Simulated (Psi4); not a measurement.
# C3H4 (propyne): HF/3-21G, part 2 of 2

Psi4 1.11.

### Step 3. The doublet cation

job.json

```json
{
 "schema_name": "qcschema_input",
 "schema_version": 1,
 "molecule": {
  "schema_name": "qcschema_molecule",
  "schema_version": 2,
  "symbols": ["C", "C", "C", "H", "H", "H", "H"],
  "geometry": [-2.54582014, -1.26530392, -1.4965875, -0.74895515, -0.37225715, -0.44051406, 1.42131971, 0.70636073, 0.8355991, -4.13899154, -2.05691019, -2.43343813, 2.38337928, 2.07280279, -0.3767169, 0.84975315, 1.67773665, 2.5653788, 2.77935249, -0.7624289, 1.34627869],
  "molecular_charge": 1,
  "molecular_multiplicity": 2,
  "fix_symmetry": "c1",
  "fix_com": true,
  "fix_orientation": true
 },
 "driver": "gradient",
 "model": {
  "method": "hf",
  "basis": "3-21G"
 },
 "keywords": {
  "reference": "uhf",
  "puream": true,
  "e_convergence": 1e-09,
  "d_convergence": 1e-08,
  "scf_type": "pk",
  "maxiter": 100
 }
}
```

Command:

```
$ psi4 --qcschema job.json -n 1 --memory 1600MB
```

stdout:

```text
Psi4 1.11 release

gradient() will perform analytic gradient computation.

   => Loading Basis Set <=

    Name: 3-21G
    Role: ORBITAL
    Keyword: BASIS

         ---------------------------------------------------------
                                   SCF
                              UHF Reference
                        1 Threads,   1525 MiB Core
         ---------------------------------------------------------

  ==> Geometry <==

    Molecular point group: c1
    Full point group: C1

    Geometry (in Bohr), charge = 1, multiplicity = 2:

       Center              X                  Y                   Z               Mass
    ------------   -----------------  -----------------  -----------------  -----------------
         C           -2.545820140000    -1.265303920000    -1.496587500000    12.000000000000
         C           -0.748955150000    -0.372257150000    -0.440514060000    12.000000000000
         C            1.421319710000     0.706360730000     0.835599100000    12.000000000000
         H           -4.138991540000    -2.056910190000    -2.433438130000     1.007825032230
         H            2.383379280000     2.072802790000    -0.376716900000     1.007825032230
         H            0.849753150000     1.677736650000     2.565378800000     1.007825032230
         H            2.779352490000    -0.762428900000     1.346278690000     1.007825032230

  Running in c1 symmetry.

  Rotational constants: A =      5.35043  B =      0.26677  C =      0.26677 [cm^-1]
  Rotational constants: A = 160401.92989  B =   7997.65399  C =   7997.65231 [MHz]
  Nuclear repulsion =   58.945343807436494

  Charge       = 1
  Multiplicity = 2
  Electrons    = 21
  Nalpha       = 11
  Nbeta        = 10

  ==> Algorithm <==

  SCF Algorithm Type is PK.
  DIIS enabled.
  MOM disabled.
  Fractional occupation disabled.
  Guess Type is SAD.
  Energy threshold   = 1.00e-09
  Density threshold  = 1.00e-08
  Integral threshold = 1.00e-12

  ==> Primary Basis <==

  Basis Set: 3-21G
    Blend: 3-21G
    Number of shells: 23
    Number of basis functions: 35
    Number of Cartesian functions: 35
    Spherical Harmonics?: true
    Max angular momentum: 1

  ==> Integral Setup <==

  Using in-core PK algorithm.
   Calculation information:
      Number of atoms:                   7
      Number of AO shells:              23
      Number of primitives:             39
      Number of atomic orbitals:        35
      Number of basis functions:        35

      Integral cutoff                 1.00e-12
      Number of threads:                 1

  Performing in-core PK
  Using 397530 doubles for integral storage.
  We computed 35837 shell quartets total.
  Whereas there are 38226 unique shell quartets.

  ==> DiskJK: Disk-Based J/K Matrices <==

    J tasked:                  Yes
    K tasked:                  Yes
    wK tasked:                  No
    Memory [MiB]:             1144
    Schwarz Cutoff:          1E-12

  Minimum eigenvalue in the overlap matrix is 1.2108853700E-03.
  Reciprocal condition number of the overlap matrix is 2.8969092023E-04.
    Using symmetric orthogonalization.

  ==> Pre-Iterations <==

  SCF Guess: Superposition of Atomic Densities via on-the-fly atomic UHF (no occupation information).

   -------------------------
    Irrep   Nso     Nmo
   -------------------------
     A         35      35
   -------------------------
    Total      35      35
   -------------------------

  ==> Iterations <==

                        Total Energy        Delta E     RMS |[F,P]|

   @UHF iter SAD:  -114.35111248081849   -1.14351e+02   0.00000e+00
   @UHF iter   1:  -114.84027849232754   -4.89166e-01   5.43389e-03 DIIS/ADIIS
   @UHF iter   2:  -114.87471400470736   -3.44355e-02   1.58486e-03 DIIS/ADIIS
   @UHF iter   3:  -114.88062375704715   -5.90975e-03   8.15194e-04 DIIS/ADIIS
   @UHF iter   4:  -114.88198019683649   -1.35644e-03   3.85470e-04 DIIS/ADIIS
   @UHF iter   5:  -114.88251485756541   -5.34661e-04   1.43572e-04 DIIS/ADIIS
   @UHF iter   6:  -114.88256740955474   -5.25520e-05   6.77602e-05 DIIS
   @UHF iter   7:  -114.88257960416922   -1.21946e-05   3.32038e-05 DIIS
   @UHF iter   8:  -114.88258346467157   -3.86050e-06   2.61914e-05 DIIS
   @UHF iter   9:  -114.88258743554707   -3.97088e-06   2.08785e-05 DIIS
   @UHF iter  10:  -114.88259268434709   -5.24880e-06   1.29658e-05 DIIS
   @UHF iter  11:  -114.88259522742479   -2.54308e-06   5.03041e-06 DIIS
   @UHF iter  12:  -114.88259549468951   -2.67265e-07   1.52482e-06 DIIS
   @UHF iter  13:  -114.88259550613822   -1.14487e-08   5.39062e-07 DIIS
   @UHF iter  14:  -114.88259550703108   -8.92868e-10   1.92080e-07 DIIS
   @UHF iter  15:  -114.88259550712525   -9.41611e-11   3.61622e-08 DIIS
   @UHF iter  16:  -114.88259550712790   -2.65743e-12   1.42039e-08 DIIS
   @UHF iter  17:  -114.88259550712844   -5.40012e-13   6.49069e-09 DIIS
  Energy and wave function converged.

  ==> Post-Iterations <==

   @Spin Contamination Metric:   5.321624655E-03
   @S^2 Expected:                7.500000000E-01
   @S^2 Observed:                7.553216247E-01
   @S   Expected:                5.000000000E-01
   @S   Observed:                5.000000000E-01

    Orbital Energies [Eh]
    ---------------------

    Alpha Occupied:

       1A    -11.560077     2A    -11.540848     3A    -11.427404
       4A     -1.427348     5A     -1.253495     6A     -1.029755
       7A     -0.905416     8A     -0.859495     9A     -0.840699
      10A     -0.741909    11A     -0.713422

    Alpha Virtual:

      12A     -0.110850    13A     -0.080529    14A      0.046868
      15A      0.091772    16A      0.144793    17A      0.150452
      18A      0.180094    19A      0.418758    20A      0.613482
      21A      0.629134    22A      0.640708    23A      0.744678
      24A      0.764500    25A      0.867185    26A      0.881913
      27A      0.983737    28A      1.026835    29A      1.079591
      30A      1.096083    31A      1.104149    32A      1.240698
      33A      1.405891    34A      2.005295    35A      2.096435

    Beta Occupied:

       1A    -11.552516     2A    -11.527154     3A    -11.428265
       4A     -1.353879     5A     -1.239082     6A     -1.008004
       7A     -0.895230     8A     -0.836330     9A     -0.807598
      10A     -0.693084

    Beta Virtual:

      11A     -0.302280    12A     -0.065399    13A     -0.001462
      14A      0.061021    15A      0.093980    16A      0.151447
      17A      0.157533    18A      0.191486    19A      0.432047
      20A      0.639361    21A      0.648969    22A      0.680397
      23A      0.773006    24A      0.791020    25A      0.884170
      26A      0.897549    27A      0.994440    28A      1.036354
      29A      1.096888    30A      1.103475    31A      1.105644
      32A      1.246493    33A      1.413140    34A      2.016898
      35A      2.098558

    Final Occupation by Irrep:
              A
    DOCC [    10 ]
    SOCC [     1 ]
    NA   [    11 ]
    NB   [    10 ]

  @UHF Final Energy:  -114.88259550712844

   => Energetics <=

    Nuclear Repulsion Energy =             58.9453438074364939
    One-Electron Energy =                -264.0148695681569961
    Two-Electron Energy =                  90.1869302535920525
    Total Energy =                       -114.8825955071284426

  UHF NO Occupations:
  HONO-2 :    9  A 1.9990341
  HONO-1 :   10  A 1.9989312
  HONO-0 :   11  A 1.0000000
  LUNO+0 :   12  A 0.0010688
  LUNO+1 :   13  A 0.0009659
  LUNO+2 :   14  A 0.0003339
  LUNO+3 :   15  A 0.0002232

Computation Completed

Properties will be evaluated at   0.000000,   0.000000,   0.000000 [a0]

Properties computed using the SCF density matrix

 Multipole Moments:

 ------------------------------------------------------------------------------------
     Multipole            Electronic (a.u.)      Nuclear  (a.u.)        Total (a.u.)
 ------------------------------------------------------------------------------------

 L = 1.  Multiply by 2.5417464519 to convert [e a0] to [Debye]
 Dipole X            :          8.4223468           -9.3672401           -0.9448933
 Dipole Y            :          4.2022338           -4.6560017           -0.4537679
 Dipole Z            :          4.9851911           -5.5075123           -0.5223212
 Magnitude           :                                                    1.1711311

 ------------------------------------------------------------------------------------

	total time  =          1 seconds =       0.02 minutes

         ------------------------------------------------------------
                                   SCF GRAD
         ------------------------------------------------------------

  ==> Geometry <==

    Molecular point group: c1
    Full point group: C1

    Geometry (in Bohr), charge = 1, multiplicity = 2:

       Center              X                  Y                   Z               Mass
    ------------   -----------------  -----------------  -----------------  -----------------
         C           -2.545820140000    -1.265303920000    -1.496587500000    12.000000000000
         C           -0.748955150000    -0.372257150000    -0.440514060000    12.000000000000
         C            1.421319710000     0.706360730000     0.835599100000    12.000000000000
         H           -4.138991540000    -2.056910190000    -2.433438130000     1.007825032230
         H            2.383379280000     2.072802790000    -0.376716900000     1.007825032230
         H            0.849753150000     1.677736650000     2.565378800000     1.007825032230
         H            2.779352490000    -0.762428900000     1.346278690000     1.007825032230

  Nuclear repulsion =   58.945343807436494

  ==> Basis Set <==

  Basis Set: 3-21G
    Blend: 3-21G
    Number of shells: 23
    Number of basis functions: 35
    Number of Cartesian functions: 35
    Spherical Harmonics?: true
    Max angular momentum: 1

  ==> DirectJKGrad: Integral-Direct SCF Gradients <==

    Gradient:                    1
    J tasked:                  Yes
    K tasked:                  Yes
    wK tasked:                  No
    Integrals threads:           1
    Schwarz Cutoff:          1E-12

  -Total Gradient:
     Atom            X                  Y                   Z
    ------   -----------------  -----------------  -----------------
       1        0.066260454016     0.032882508217     0.038884899562
       2       -0.069415160892    -0.035877911741    -0.043715050764
       3       -0.011171487325     0.001338484242     0.007921009983
       4       -0.001673083348    -0.000817101520    -0.000976654998
       5        0.005860383532     0.001107685831    -0.001740539220
       6        0.004032970360     0.001591262673     0.000700430467
       7        0.006105923657    -0.000224927703    -0.001074095031

	total time  =          0 seconds =       0.00 minutes

    Psi4 run time: 0:00:01.26
```

The result, in JSON:

```text
{
 "driver": "gradient",
 "model": {
  "method": "hf",
  "basis": "3-21G"
 },
 "success": true,
 "return_result": [0.0662604540161078, 0.032882508217199735, 0.038884899562020736, -0.06941516089181177, -0.03587791174059768, -0.04371505076362736, -0.011171487325321583, 0.0013384842418914106, 0.007921009982669355, -0.0016730833482357377, -0.0008171015195289344, -0.0009766549977710537, 0.005860383531964136, 0.0011076858310038462, -0.0017405392196862546, 0.004032970359926447, 0.001591262672936744, 0.0007004304672154349, 0.0061059236572812425, -0.00022492770311915988, -0.0010740950308041064],
 "properties": {
  "calcinfo_nbasis": 35,
  "calcinfo_nmo": 35,
  "calcinfo_nalpha": 11,
  "calcinfo_nbeta": 10,
  "calcinfo_natom": 7,
  "nuclear_repulsion_energy": 58.945343807436494,
  "return_energy": -114.88259550712844,
  "return_gradient": [0.0662604540161078, 0.032882508217199735, 0.038884899562020736, -0.06941516089181177, -0.03587791174059768, -0.04371505076362736, -0.011171487325321583, 0.0013384842418914106, 0.007921009982669355, -0.0016730833482357377, -0.0008171015195289344, -0.0009766549977710537, 0.005860383531964136, 0.0011076858310038462, -0.0017405392196862546, 0.004032970359926447, 0.001591262672936744, 0.0007004304672154349, 0.0061059236572812425, -0.00022492770311915988, -0.0010740950308041064],
  "scf_one_electron_energy": -264.014869568157,
  "scf_two_electron_energy": 90.18693025359205,
  "scf_dipole_moment": [-0.9448933436093228, -0.4537678759028383, -0.5223211885758552],
  "scf_total_energy": -114.88259550712844,
  "scf_total_gradient": [0.0662604540161078, 0.032882508217199735, 0.038884899562020736, -0.06941516089181177, -0.03587791174059768, -0.04371505076362736, -0.011171487325321583, 0.0013384842418914106, 0.007921009982669355, -0.0016730833482357377, -0.0008171015195289344, -0.0009766549977710537, 0.005860383531964136, 0.0011076858310038462, -0.0017405392196862546, 0.004032970359926447, 0.001591262672936744, 0.0007004304672154349, 0.0061059236572812425, -0.00022492770311915988, -0.0010740950308041064],
  "scf_iterations": 17
 }
}
```

Wall time 2.6 s (1 thread of Intel Xeon at 2.70GHz, shared host); peak memory 0.18 GiB.

### Step 4. What came out

This closing draws on all 2 parts.

At HF/3-21G:

| quantity | value |
| --- | --- |
| singlet C3H4: total energy | -115.22465 Eh |
| singlet C3H4: dipole moment | 0.69 D |
| singlet C3H4: HOMO energy | -10.42 eV |
| singlet C3H4: LUMO energy | 6.18 eV |
| singlet C3H4: HOMO–LUMO gap | 16.61 eV |
| singlet C3H4: largest force on an atom | 1.910 eV/Å |
| doublet cation: total energy | -114.88260 Eh |
| doublet cation: HOMO energy (highest over α and β) | -18.86 eV |
| doublet cation: LUMO energy (lowest over α and β) | -8.23 eV |
| doublet cation: ⟨S²⟩ | 0.755 |
| doublet cation: largest force on an atom | 4.604 eV/Å |
| vertical ionisation energy (to the doublet cation) | 9.308 eV |

In words: Removing an electron at fixed nuclei costs 9.31 eV (898 kJ/mol). The largest force (singlet C3H4) is 1.91 eV/Å: the shape isn't a stationary point for this species at this level. The negative HOMO energy of the first species, 10.42 eV, lies 1.12 eV above that difference. At HF/3-21G: The measured dipole moment is 0.78 D (NIST CCCBDB); the computed value is 0.09 D (11 %) too low.
